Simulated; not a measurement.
# H₃ (doublet): PBE, r2SCAN, PBE0, B3LYP, r2SCANh, BHLYP, wB97M-V, B2PLYP, RPA-PBE over a scan of the distance H1–H2 along a hydrogen transfer, cc-pVQZ, part 2 of 3

Gaussian basis; cc-pVQZ, all electrons in the functionals, frozen cores in the correlation of double hybrids and RPA. Earlier steps stand in the parts before.

### 17 B3LYP, 0.904 Å

Input file in.yaml:

```yaml
crystal:
  periodic: [false, false, false]
  atoms:
    - {symbol: H, position_ang: [0.000000, 0.000000, -0.872000]}
    - {symbol: H, position_ang: [0.000000, 0.000000, 0.032000]}
    - {symbol: H, position_ang: [0.000000, 0.000000, 0.840000]}
basis:
  gaussian: {orbitals: cc-pVQZ}
magnetization: {spin_polarized: true, initial_magnetization: 1}
hamiltonian: {xc: {name: B3LYP}}
```

Started as:

```
dft run in.yaml --threads 1 --pin off --events-out ev --progress --plain --max-ram 2393MiB
```

Output, shortened:

```text
Functional definition: B3LYP
  name "B3LYP"
  cite "Stephens, Devlin, Chabalowski & Frisch, J. Phys. Chem. 98, 11623 (1994) doi:10.1021/j100096a001"
  cite "Becke, Phys. Rev. A 38, 3098 (1988) doi:10.1103/PhysRevA.38.3098"
  cite "Lee, Yang & Parr, Phys. Rev. B 37, 785 (1988) doi:10.1103/PhysRevB.37.785"
  cite "Vosko, Wilk & Nusair, Can. J. Phys. 58, 1200 (1980) doi:10.1139/p80-159"
[...]
189 factors; their error is unknown
[...]
mean field -45.49658338 eV, -1.6719686006 hartree, gradient 7.8e-6 eV, S^2 0.756447; 0 other end points of the search recorded, 0 dependent functions left out
reference -45.49676371 eV, -1.6719752275 hartree; 2, 1 occupied and 88, 89 virtual orbitals, 189 factors
Total energy: -45.49676371 eV, -1.6719752275 hartree
```

Run time: 0.45 s. Hardware: 1 thread of Arm Neoverse V1, shared host.

From the report: ⟨S²⟩ of the determinant 0.756 (pure doublet: 0.75).

From 0.745 Å: -66.6 meV.

### 18 r2SCANh, 0.745 Å

Input file in.yaml:

```yaml
crystal:
  periodic: [false, false, false]
  atoms:
    - {symbol: H, position_ang: [0.000000, 0.000000, -0.819000]}
    - {symbol: H, position_ang: [0.000000, 0.000000, -0.074000]}
    - {symbol: H, position_ang: [0.000000, 0.000000, 0.893000]}
basis:
  gaussian: {orbitals: cc-pVQZ}
magnetization: {spin_polarized: true, initial_magnetization: 1}
hamiltonian: {xc: {name: r2SCANh}}
```

The command is unchanged.

Output, shortened:

```text
Functional definition: r2SCANh
  name "r2SCANh"
  cite "Bursch, Neugebauer, Ehlert & Grimme, J. Chem. Phys. 156, 134105 (2022) doi:10.1063/5.0086040"
  cite "Furness, Kaplan, Ning, Perdew & Sun, J. Phys. Chem. Lett. 11, 8208 (2020) doi:10.1021/acs.jpclett.0c02405"
  cite "Furness, Kaplan, Ning, Perdew & Sun, J. Phys. Chem. Lett. 11, 9248 (2020) doi:10.1021/acs.jpclett.0c03077"
  parent r2scan
[...]
189 factors; their error is unknown
[...]
mean field -45.17960236 eV, -1.6603197629 hartree, gradient 5.9e-6 eV, S^2 0.758317; 0 other end points of the search recorded, 0 dependent functions left out
reference -45.17961368 eV, -1.6603201787 hartree; 2, 1 occupied and 88, 89 virtual orbitals, 189 factors
Total energy: -45.17961368 eV, -1.6603201787 hartree
```

Wall time 0.93 s (1 thread of Arm Neoverse V1, shared host).

From the report: ⟨S²⟩ of the determinant 0.758 (pure doublet: 0.75).

### 19 r2SCANh, 0.777 Å

Input file in.yaml:

```yaml
crystal:
  periodic: [false, false, false]
  atoms:
    - {symbol: H, position_ang: [0.000000, 0.000000, -0.829667]}
    - {symbol: H, position_ang: [0.000000, 0.000000, -0.052667]}
    - {symbol: H, position_ang: [0.000000, 0.000000, 0.882333]}
basis:
  gaussian: {orbitals: cc-pVQZ}
magnetization: {spin_polarized: true, initial_magnetization: 1}
hamiltonian: {xc: {name: r2SCANh}}
```

Same command.

Output, shortened:

```text
Functional definition: r2SCANh
  name "r2SCANh"
  cite "Bursch, Neugebauer, Ehlert & Grimme, J. Chem. Phys. 156, 134105 (2022) doi:10.1063/5.0086040"
  cite "Furness, Kaplan, Ning, Perdew & Sun, J. Phys. Chem. Lett. 11, 8208 (2020) doi:10.1021/acs.jpclett.0c02405"
  cite "Furness, Kaplan, Ning, Perdew & Sun, J. Phys. Chem. Lett. 11, 9248 (2020) doi:10.1021/acs.jpclett.0c03077"
  parent r2scan
[...]
189 factors; their error is unknown
[...]
mean field -45.21996426 eV, -1.6618030355 hartree, gradient 8.1e-5 eV, S^2 0.759221; 0 other end points of the search recorded, 0 dependent functions left out
reference -45.21997559 eV, -1.6618034516 hartree; 2, 1 occupied and 88, 89 virtual orbitals, 189 factors
Total energy: -45.21997559 eV, -1.6618034516 hartree
```

It took 0.9 s on 1 thread of Arm Neoverse V1, shared host.

From the report: ⟨S²⟩ of the determinant 0.759 (pure doublet: 0.75).

From 0.745 Å: -40.4 meV.

### 20 r2SCANh, 0.872 Å

Input file in.yaml:

```yaml
crystal:
  periodic: [false, false, false]
  atoms:
    - {symbol: H, position_ang: [0.000000, 0.000000, -0.861333]}
    - {symbol: H, position_ang: [0.000000, 0.000000, 0.010667]}
    - {symbol: H, position_ang: [0.000000, 0.000000, 0.850667]}
basis:
  gaussian: {orbitals: cc-pVQZ}
magnetization: {spin_polarized: true, initial_magnetization: 1}
hamiltonian: {xc: {name: r2SCANh}}
```

The command is unchanged.

Output, shortened:

```text
Functional definition: r2SCANh
  name "r2SCANh"
  cite "Bursch, Neugebauer, Ehlert & Grimme, J. Chem. Phys. 156, 134105 (2022) doi:10.1063/5.0086040"
  cite "Furness, Kaplan, Ning, Perdew & Sun, J. Phys. Chem. Lett. 11, 8208 (2020) doi:10.1021/acs.jpclett.0c02405"
  cite "Furness, Kaplan, Ning, Perdew & Sun, J. Phys. Chem. Lett. 11, 9248 (2020) doi:10.1021/acs.jpclett.0c03077"
  parent r2scan
[...]
189 factors; their error is unknown
[...]
mean field -45.25306796 eV, -1.6630195739 hartree, gradient 1.2e-5 eV, S^2 0.760268; 0 other end points of the search recorded, 0 dependent functions left out
reference -45.25307925 eV, -1.6630199887 hartree; 2, 1 occupied and 88, 89 virtual orbitals, 189 factors
Total energy: -45.25307925 eV, -1.6630199887 hartree
```

It took 1 s on 1 thread of Arm Neoverse V1, shared host.

From the report: ⟨S²⟩ of the determinant 0.760 (pure doublet: 0.75).

From 0.745 Å: -73.5 meV.

### 21 r2SCANh, 0.904 Å

Input file in.yaml:

```yaml
crystal:
  periodic: [false, false, false]
  atoms:
    - {symbol: H, position_ang: [0.000000, 0.000000, -0.872000]}
    - {symbol: H, position_ang: [0.000000, 0.000000, 0.032000]}
    - {symbol: H, position_ang: [0.000000, 0.000000, 0.840000]}
basis:
  gaussian: {orbitals: cc-pVQZ}
magnetization: {spin_polarized: true, initial_magnetization: 1}
hamiltonian: {xc: {name: r2SCANh}}
```

The command is unchanged.

Output, shortened:

```text
Functional definition: r2SCANh
  name "r2SCANh"
  cite "Bursch, Neugebauer, Ehlert & Grimme, J. Chem. Phys. 156, 134105 (2022) doi:10.1063/5.0086040"
  cite "Furness, Kaplan, Ning, Perdew & Sun, J. Phys. Chem. Lett. 11, 8208 (2020) doi:10.1021/acs.jpclett.0c02405"
  cite "Furness, Kaplan, Ning, Perdew & Sun, J. Phys. Chem. Lett. 11, 9248 (2020) doi:10.1021/acs.jpclett.0c03077"
  parent r2scan
[...]
189 factors; their error is unknown
[...]
mean field -45.24248749 eV, -1.6626307487 hartree, gradient 1.6e-5 eV, S^2 0.759890; 0 other end points of the search recorded, 0 dependent functions left out
reference -45.24249879 eV, -1.6626311642 hartree; 2, 1 occupied and 88, 89 virtual orbitals, 189 factors
Total energy: -45.24249879 eV, -1.6626311642 hartree
```

Run time: 0.9 s. Hardware: 1 thread of Arm Neoverse V1, shared host.

From the report: ⟨S²⟩ of the determinant 0.760 (pure doublet: 0.75).

From 0.745 Å: -62.9 meV.

### 22 BHLYP, 0.745 Å

Input file in.yaml:

```yaml
crystal:
  periodic: [false, false, false]
  atoms:
    - {symbol: H, position_ang: [0.000000, 0.000000, -0.819000]}
    - {symbol: H, position_ang: [0.000000, 0.000000, -0.074000]}
    - {symbol: H, position_ang: [0.000000, 0.000000, 0.893000]}
basis:
  gaussian: {orbitals: cc-pVQZ}
magnetization: {spin_polarized: true, initial_magnetization: 1}
hamiltonian: {xc: {name: BHLYP}}
```

Same command.

Output, shortened:

```text
Functional definition: BHLYP
  name "BHLYP"
  cite "Becke, J. Chem. Phys. 98, 1372 (1993) doi:10.1063/1.464304"
  cite "Becke, Phys. Rev. A 38, 3098 (1988) doi:10.1103/PhysRevA.38.3098"
  cite "Lee, Yang & Parr, Phys. Rev. B 37, 785 (1988) doi:10.1103/PhysRevB.37.785"
[...]
189 factors; their error is unknown
[...]
mean field -44.99283444 eV, -1.6534561684 hartree, gradient 3.1e-5 eV, S^2 0.758996; 0 other end points of the search recorded, 0 dependent functions left out
reference -44.99295100 eV, -1.6534604519 hartree; 2, 1 occupied and 88, 89 virtual orbitals, 189 factors
Total energy: -44.99295100 eV, -1.6534604519 hartree
```

Wall time 0.45 s (1 thread of Arm Neoverse V1, shared host).

From the report: ⟨S²⟩ of the determinant 0.759 (pure doublet: 0.75).

### 23 BHLYP, 0.777 Å

Input file in.yaml:

```yaml
crystal:
  periodic: [false, false, false]
  atoms:
    - {symbol: H, position_ang: [0.000000, 0.000000, -0.829667]}
    - {symbol: H, position_ang: [0.000000, 0.000000, -0.052667]}
    - {symbol: H, position_ang: [0.000000, 0.000000, 0.882333]}
basis:
  gaussian: {orbitals: cc-pVQZ}
magnetization: {spin_polarized: true, initial_magnetization: 1}
hamiltonian: {xc: {name: BHLYP}}
```

Launched as before.

Output, shortened:

```text
Functional definition: BHLYP
  name "BHLYP"
  cite "Becke, J. Chem. Phys. 98, 1372 (1993) doi:10.1063/1.464304"
  cite "Becke, Phys. Rev. A 38, 3098 (1988) doi:10.1103/PhysRevA.38.3098"
  cite "Lee, Yang & Parr, Phys. Rev. B 37, 785 (1988) doi:10.1103/PhysRevB.37.785"
[...]
189 factors; their error is unknown
[...]
mean field -45.02798906 eV, -1.6547480770 hartree, gradient 2.0e-5 eV, S^2 0.760010; 0 other end points of the search recorded, 0 dependent functions left out
reference -45.02810550 eV, -1.6547523558 hartree; 2, 1 occupied and 88, 89 virtual orbitals, 189 factors
Total energy: -45.02810550 eV, -1.6547523558 hartree
```

Wall time 0.48 s (1 thread of Arm Neoverse V1, shared host).

From the report: ⟨S²⟩ of the determinant 0.760 (pure doublet: 0.75).

From 0.745 Å: -35.2 meV.

### 24 BHLYP, 0.872 Å

Input file in.yaml:

```yaml
crystal:
  periodic: [false, false, false]
  atoms:
    - {symbol: H, position_ang: [0.000000, 0.000000, -0.861333]}
    - {symbol: H, position_ang: [0.000000, 0.000000, 0.010667]}
    - {symbol: H, position_ang: [0.000000, 0.000000, 0.850667]}
basis:
  gaussian: {orbitals: cc-pVQZ}
magnetization: {spin_polarized: true, initial_magnetization: 1}
hamiltonian: {xc: {name: BHLYP}}
```

Same command.

Output, shortened:

```text
Functional definition: BHLYP
  name "BHLYP"
  cite "Becke, J. Chem. Phys. 98, 1372 (1993) doi:10.1063/1.464304"
  cite "Becke, Phys. Rev. A 38, 3098 (1988) doi:10.1103/PhysRevA.38.3098"
  cite "Lee, Yang & Parr, Phys. Rev. B 37, 785 (1988) doi:10.1103/PhysRevB.37.785"
[...]
189 factors; their error is unknown
[...]
mean field -45.05592713 eV, -1.6557747818 hartree, gradient 1.7e-5 eV, S^2 0.761172; 0 other end points of the search recorded, 0 dependent functions left out
reference -45.05604377 eV, -1.6557790685 hartree; 2, 1 occupied and 88, 89 virtual orbitals, 189 factors
Total energy: -45.05604377 eV, -1.6557790685 hartree
```

It took 0.45 s on 1 thread of Arm Neoverse V1, shared host.

From the report: ⟨S²⟩ of the determinant 0.761 (pure doublet: 0.75).

From 0.745 Å: -63.1 meV.

### 25 BHLYP, 0.904 Å

Input file in.yaml:

```yaml
crystal:
  periodic: [false, false, false]
  atoms:
    - {symbol: H, position_ang: [0.000000, 0.000000, -0.872000]}
    - {symbol: H, position_ang: [0.000000, 0.000000, 0.032000]}
    - {symbol: H, position_ang: [0.000000, 0.000000, 0.840000]}
basis:
  gaussian: {orbitals: cc-pVQZ}
magnetization: {spin_polarized: true, initial_magnetization: 1}
hamiltonian: {xc: {name: BHLYP}}
```

Same command.

Output, shortened:

```text
Functional definition: BHLYP
  name "BHLYP"
  cite "Becke, J. Chem. Phys. 98, 1372 (1993) doi:10.1063/1.464304"
  cite "Becke, Phys. Rev. A 38, 3098 (1988) doi:10.1103/PhysRevA.38.3098"
  cite "Lee, Yang & Parr, Phys. Rev. B 37, 785 (1988) doi:10.1103/PhysRevB.37.785"
[...]
189 factors; their error is unknown
[...]
mean field -45.04711527 eV, -1.6554509523 hartree, gradient 1.8e-5 eV, S^2 0.760754; 0 other end points of the search recorded, 0 dependent functions left out
reference -45.04723180 eV, -1.6554552347 hartree; 2, 1 occupied and 88, 89 virtual orbitals, 189 factors
Total energy: -45.04723180 eV, -1.6554552347 hartree
```

Wall time 0.45 s (1 thread of Arm Neoverse V1, shared host).

From the report: ⟨S²⟩ of the determinant 0.761 (pure doublet: 0.75).

From 0.745 Å: -54.3 meV.

### 26 wB97M-V, 0.745 Å

Input file in.yaml:

```yaml
crystal:
  periodic: [false, false, false]
  atoms:
    - {symbol: H, position_ang: [0.000000, 0.000000, -0.819000]}
    - {symbol: H, position_ang: [0.000000, 0.000000, -0.074000]}
    - {symbol: H, position_ang: [0.000000, 0.000000, 0.893000]}
basis:
  gaussian: {orbitals: cc-pVQZ}
magnetization: {spin_polarized: true, initial_magnetization: 1}
hamiltonian: {xc: {name: wB97M-V}}
output: {orbitals: {seedname: orbitals}}
```

The command is unchanged.

Output, shortened:

```text
Functional definition: wB97M-V
  name "wB97M-V"
  cite "Mardirossian & Head-Gordon, J. Chem. Phys. 144, 214110 (2016) doi:10.1063/1.4952647"
  cite "Becke, J. Chem. Phys. 107, 8554 (1997) doi:10.1063/1.475007"
  cite "Vydrov & Van Voorhis, J. Chem. Phys. 133, 244103 (2010) doi:10.1063/1.3521275"
  # Of w^i u^j: cxij and so on, Table III.
[...]
  gx(w, u) = 1 - cx + cx01*u + cx10*w
[...]
      + integral(e_c_pw_mod_opposite_spin*gos(b97_w_opposite, b97_u_opposite)) + vv10(b, c)
189 factors; their error is unknown
78 factors; integrals over basis functions are off by at most 3.7e-5 eV
[...]
mean field -44.53400936 eV, -1.6365946578 hartree, gradient 3.1e-5 eV, S^2 0.753855; 0 other end points of the search recorded, 0 dependent functions left out
reference -44.53404174 eV, -1.6365958478 hartree; 2, 1 occupied and 88, 89 virtual orbitals, 189 factors
Total energy: -44.53404174 eV, -1.6365958478 hartree
```

It took 1.5 s on 1 thread of Arm Neoverse V1, shared host.

From the report: ⟨S²⟩ of the determinant 0.754 (pure doublet: 0.75).

### 27 wB97M-V, 0.777 Å

Input file in.yaml:

```yaml
crystal:
  periodic: [false, false, false]
  atoms:
    - {symbol: H, position_ang: [0.000000, 0.000000, -0.829667]}
    - {symbol: H, position_ang: [0.000000, 0.000000, -0.052667]}
    - {symbol: H, position_ang: [0.000000, 0.000000, 0.882333]}
basis:
  gaussian: {orbitals: cc-pVQZ}
magnetization: {spin_polarized: true, initial_magnetization: 1}
hamiltonian: {xc: {name: wB97M-V}}
output: {orbitals: {seedname: orbitals}}
```

Same command.

Output, shortened:

```text
Functional definition: wB97M-V
  name "wB97M-V"
  cite "Mardirossian & Head-Gordon, J. Chem. Phys. 144, 214110 (2016) doi:10.1063/1.4952647"
  cite "Becke, J. Chem. Phys. 107, 8554 (1997) doi:10.1063/1.475007"
  cite "Vydrov & Van Voorhis, J. Chem. Phys. 133, 244103 (2010) doi:10.1063/1.3521275"
  # Of w^i u^j: cxij and so on, Table III.
[...]
  gx(w, u) = 1 - cx + cx01*u + cx10*w
[...]
      + integral(e_c_pw_mod_opposite_spin*gos(b97_w_opposite, b97_u_opposite)) + vv10(b, c)
189 factors; their error is unknown
78 factors; integrals over basis functions are off by at most 3.7e-5 eV
[...]
mean field -44.57090244 eV, -1.6379504535 hartree, gradient 3.6e-5 eV, S^2 0.754303; 0 other end points of the search recorded, 0 dependent functions left out
reference -44.57093488 eV, -1.6379516456 hartree; 2, 1 occupied and 88, 89 virtual orbitals, 189 factors
Total energy: -44.57093488 eV, -1.6379516456 hartree
```

Run time: 1.5 s. Hardware: 1 thread of Arm Neoverse V1, shared host.

From the report: ⟨S²⟩ of the determinant 0.754 (pure doublet: 0.75).

From 0.745 Å: -36.9 meV.

### 28 wB97M-V, 0.872 Å

Input file in.yaml:

```yaml
crystal:
  periodic: [false, false, false]
  atoms:
    - {symbol: H, position_ang: [0.000000, 0.000000, -0.861333]}
    - {symbol: H, position_ang: [0.000000, 0.000000, 0.010667]}
    - {symbol: H, position_ang: [0.000000, 0.000000, 0.850667]}
basis:
  gaussian: {orbitals: cc-pVQZ}
magnetization: {spin_polarized: true, initial_magnetization: 1}
hamiltonian: {xc: {name: wB97M-V}}
output: {orbitals: {seedname: orbitals}}
```

The command is unchanged.

Output, shortened:

```text
Functional definition: wB97M-V
  name "wB97M-V"
  cite "Mardirossian & Head-Gordon, J. Chem. Phys. 144, 214110 (2016) doi:10.1063/1.4952647"
  cite "Becke, J. Chem. Phys. 107, 8554 (1997) doi:10.1063/1.475007"
  cite "Vydrov & Van Voorhis, J. Chem. Phys. 133, 244103 (2010) doi:10.1063/1.3521275"
  # Of w^i u^j: cxij and so on, Table III.
[...]
  gx(w, u) = 1 - cx + cx01*u + cx10*w
[...]
      + integral(e_c_pw_mod_opposite_spin*gos(b97_w_opposite, b97_u_opposite)) + vv10(b, c)
189 factors; their error is unknown
78 factors; integrals over basis functions are off by at most 3.7e-5 eV
[...]
mean field -44.60093772 eV, -1.6390542297 hartree, gradient 5.9e-6 eV, S^2 0.754821; 0 other end points of the search recorded, 0 dependent functions left out
reference -44.60097024 eV, -1.6390554248 hartree; 2, 1 occupied and 88, 89 virtual orbitals, 189 factors
Total energy: -44.60097024 eV, -1.6390554248 hartree
```

Run time: 1.7 s. Hardware: 1 thread of Arm Neoverse V1, shared host.

From the report: ⟨S²⟩ of the determinant 0.755 (pure doublet: 0.75).

From 0.745 Å: -66.9 meV.

### 29 wB97M-V, 0.904 Å

Input file in.yaml:

```yaml
crystal:
  periodic: [false, false, false]
  atoms:
    - {symbol: H, position_ang: [0.000000, 0.000000, -0.872000]}
    - {symbol: H, position_ang: [0.000000, 0.000000, 0.032000]}
    - {symbol: H, position_ang: [0.000000, 0.000000, 0.840000]}
basis:
  gaussian: {orbitals: cc-pVQZ}
magnetization: {spin_polarized: true, initial_magnetization: 1}
hamiltonian: {xc: {name: wB97M-V}}
output: {orbitals: {seedname: orbitals}}
```

Launched as before.

Output, shortened:

```text
Functional definition: wB97M-V
  name "wB97M-V"
  cite "Mardirossian & Head-Gordon, J. Chem. Phys. 144, 214110 (2016) doi:10.1063/1.4952647"
  cite "Becke, J. Chem. Phys. 107, 8554 (1997) doi:10.1063/1.475007"
  cite "Vydrov & Van Voorhis, J. Chem. Phys. 133, 244103 (2010) doi:10.1063/1.3521275"
  # Of w^i u^j: cxij and so on, Table III.
[...]
  gx(w, u) = 1 - cx + cx01*u + cx10*w
[...]
      + integral(e_c_pw_mod_opposite_spin*gos(b97_w_opposite, b97_u_opposite)) + vv10(b, c)
189 factors; their error is unknown
78 factors; integrals over basis functions are off by at most 3.7e-5 eV
[...]
mean field -44.59135949 eV, -1.6387022361 hartree, gradient 4.1e-5 eV, S^2 0.754634; 0 other end points of the search recorded, 0 dependent functions left out
reference -44.59139198 eV, -1.6387034301 hartree; 2, 1 occupied and 88, 89 virtual orbitals, 189 factors
Total energy: -44.59139198 eV, -1.6387034301 hartree
```

It took 1.6 s on 1 thread of Arm Neoverse V1, shared host.

From the report: ⟨S²⟩ of the determinant 0.755 (pure doublet: 0.75).

From 0.745 Å: -57.4 meV.

### 30 B2PLYP, 0.745 Å

Input file in.yaml:

```yaml
crystal:
  periodic: [false, false, false]
  atoms:
    - {symbol: H, position_ang: [0.000000, 0.000000, -0.819000]}
    - {symbol: H, position_ang: [0.000000, 0.000000, -0.074000]}
    - {symbol: H, position_ang: [0.000000, 0.000000, 0.893000]}
basis:
  gaussian: {orbitals: cc-pVQZ}
magnetization: {spin_polarized: true, initial_magnetization: 1}
hamiltonian: {xc: {name: B2PLYP}}
correlation: {electrons: outside_noble_gas}
```

Launched as before.

Output, shortened:

```text
Functional definition: B2PLYP
  name "B2PLYP"
  cite "Grimme, J. Chem. Phys. 124, 034108 (2006) doi:10.1063/1.2148954"
  cite "Becke, Phys. Rev. A 38, 3098 (1988) doi:10.1103/PhysRevA.38.3098"
  cite "Lee, Yang & Parr, Phys. Rev. B 37, 785 (1988) doi:10.1103/PhysRevB.37.785"
[...]
495 factors; integrals over basis functions are off by at most 9.4e-4 eV
[...]
mean field -44.60296121 eV, -1.6391285913 hartree, gradient 1.9e-6 eV, S^2 0.760247; 0 other end points of the search recorded, 0 dependent functions left out
reference -44.60307080 eV, -1.6391326187 hartree; 2, 1 occupied and 88, 89 virtual orbitals, 495 factors
second order -1.36313334 eV of doubles, -0.00000000 eV of singles
Total energy: -44.97111680 eV, -1.6526580598 hartree
```

Wall time 0.69 s (1 thread of Arm Neoverse V1, shared host).

From the report: ⟨S²⟩ of the determinant 0.760 (pure doublet: 0.75).

### 31 B2PLYP, 0.777 Å

Input file in.yaml:

```yaml
crystal:
  periodic: [false, false, false]
  atoms:
    - {symbol: H, position_ang: [0.000000, 0.000000, -0.829667]}
    - {symbol: H, position_ang: [0.000000, 0.000000, -0.052667]}
    - {symbol: H, position_ang: [0.000000, 0.000000, 0.882333]}
basis:
  gaussian: {orbitals: cc-pVQZ}
magnetization: {spin_polarized: true, initial_magnetization: 1}
hamiltonian: {xc: {name: B2PLYP}}
correlation: {electrons: outside_noble_gas}
```

The command is unchanged.

Output, shortened:

```text
Functional definition: B2PLYP
  name "B2PLYP"
  cite "Grimme, J. Chem. Phys. 124, 034108 (2006) doi:10.1063/1.2148954"
  cite "Becke, Phys. Rev. A 38, 3098 (1988) doi:10.1103/PhysRevA.38.3098"
  cite "Lee, Yang & Parr, Phys. Rev. B 37, 785 (1988) doi:10.1103/PhysRevB.37.785"
[...]
495 factors; integrals over basis functions are off by at most 1.0e-3 eV
[...]
mean field -44.63479557 eV, -1.6402984827 hartree, gradient 2.0e-6 eV, S^2 0.761492; 0 other end points of the search recorded, 0 dependent functions left out
reference -44.63490512 eV, -1.6403025084 hartree; 2, 1 occupied and 88, 89 virtual orbitals, 495 factors
second order -1.37814317 eV of doubles, -0.00000000 eV of singles
Total energy: -45.00700377 eV, -1.6539768818 hartree
```

Run time: 0.69 s. Hardware: 1 thread of Arm Neoverse V1, shared host.

From the report: ⟨S²⟩ of the determinant 0.761 (pure doublet: 0.75).

From 0.745 Å: -35.9 meV.

### 32 B2PLYP, 0.872 Å

Input file in.yaml:

```yaml
crystal:
  periodic: [false, false, false]
  atoms:
    - {symbol: H, position_ang: [0.000000, 0.000000, -0.861333]}
    - {symbol: H, position_ang: [0.000000, 0.000000, 0.010667]}
    - {symbol: H, position_ang: [0.000000, 0.000000, 0.850667]}
basis:
  gaussian: {orbitals: cc-pVQZ}
magnetization: {spin_polarized: true, initial_magnetization: 1}
hamiltonian: {xc: {name: B2PLYP}}
correlation: {electrons: outside_noble_gas}
```

The command is unchanged.

Output, shortened:

```text
Functional definition: B2PLYP
  name "B2PLYP"
  cite "Grimme, J. Chem. Phys. 124, 034108 (2006) doi:10.1063/1.2148954"
  cite "Becke, Phys. Rev. A 38, 3098 (1988) doi:10.1103/PhysRevA.38.3098"
  cite "Lee, Yang & Parr, Phys. Rev. B 37, 785 (1988) doi:10.1103/PhysRevB.37.785"
[...]
493 factors; integrals over basis functions are off by at most 1.3e-3 eV
[...]
mean field -44.65916127 eV, -1.6411939056 hartree, gradient 1.5e-6 eV, S^2 0.762936; 0 other end points of the search recorded, 0 dependent functions left out
reference -44.65927113 eV, -1.6411979430 hartree; 2, 1 occupied and 88, 89 virtual orbitals, 493 factors
second order -1.39405672 eV of doubles, -0.00000000 eV of singles
Total energy: -45.03566645 eV, -1.6550302156 hartree
```

Wall time 0.72 s (1 thread of Arm Neoverse V1, shared host).

From the report: ⟨S²⟩ of the determinant 0.763 (pure doublet: 0.75).

From 0.745 Å: -64.5 meV.

[end of part 2 of 3]
